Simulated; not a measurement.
**Al: computed property card**

Al:
Space group Fm-3m (No. 225); a = b = c = 3.983 Å, α = β = γ = 90.00°

```json
[
 {"atom": "Al", "site": "4a", "symmetry": "m-3m", "x": "0.0000", "y": "0.0000", "z": "0.0000"}
]
```
(The calculation used a cell of 1 atom; values per cell refer to that cell.)

Space group Fm-3m (No. 225), fcc (Cu type); conventional cell a = b = c = 3.9832 Å, α = β = γ = 90.00°.

Method: LDA (plane waves, PAW). The cell and atoms are relaxed at this level. Other levels are named where they apply.

**Cell and energy**

```
Property              Value
---------------  ----------
Volume per atom    15.80 Å³
Density          2.84 g/cm³
```

**Electronic structure**

```
Quantity                                                                     Value
------------------------------------  --------------------------------------------
Electronic character                                             metallic (no gap)
Density of states at the Fermi level  0.38 states/eV per atom (mean over ±0.08 eV)
```

**Mechanics**

```
Property                                                                      Result
--------------------------------------------  --------------------------------------
Bulk modulus (Birch–Murnaghan fit)                                          83.0 GPa
Pressure derivative B′                                                           4.5
Elastic constants (relaxed ions, GPa)              C11 = 122, C12 = 65.1, C44 = 36.1
Mechanical stability                          stable (all eigenvalues of C positive)
Hill bulk and shear moduli                                         84.0 and 32.8 GPa
Young's modulus                                                             87.0 GPa
Poisson's ratio                                                                 0.33
Debye temperature from the elastic constants                                   452 K
```

Measured values beside these (the calculation is for a static lattice, so differences also hold thermal and zero-point effects unless the basis says static lattice):

```tsv
quantity	measured	LDA	basis and source
a (Å)	4.018	3.983	static lattice; 0 K; static lattice: zero-point anharmonic expansion removed; as given in Daniel Mejia-Rodriguez, S. B. Trickey, Physical review. B. (2018), arXiv:1807.09216
B₀ (GPa)	80.8	83.0	static lattice; 0 K; corrected for temperature and zero-point phonon effects; as given in H. Levämäki, M. P. J. Punkkinen, K. Kokko et al., Physical Review B (2014), arXiv:1402.3671
C11 (GPa)	114	122	0 K or low temperature; 0 K; low-temperature values given for 0 K; zero-point effects included; as given in Changle Li, Song Lu, Levente Vitos, Scripta Materialia (2021), arXiv:2102.01972
C12 (GPa)	61.9	65.1	0 K or low temperature; 0 K; low-temperature values given for 0 K; zero-point effects included; as given in Changle Li, Song Lu, Levente Vitos, Scripta Materialia (2021), arXiv:2102.01972
C44 (GPa)	31.6	36.1	0 K or low temperature; 0 K; low-temperature values given for 0 K; zero-point effects included; as given in Changle Li, Song Lu, Levente Vitos, Scripta Materialia (2021), arXiv:2102.01972
```

The cell was relaxed with LDA under the symmetry of its start. As this level gives no gap, shear constants depend on the k-mesh and smearing (Fermi–Dirac, 0.1 eV here).

Potentials: the earlier of the program's two PAW sets. The files were generated under PBE; for other functionals the program regenerates the frozen cores, and for LDA and PBEsol the local potential too.
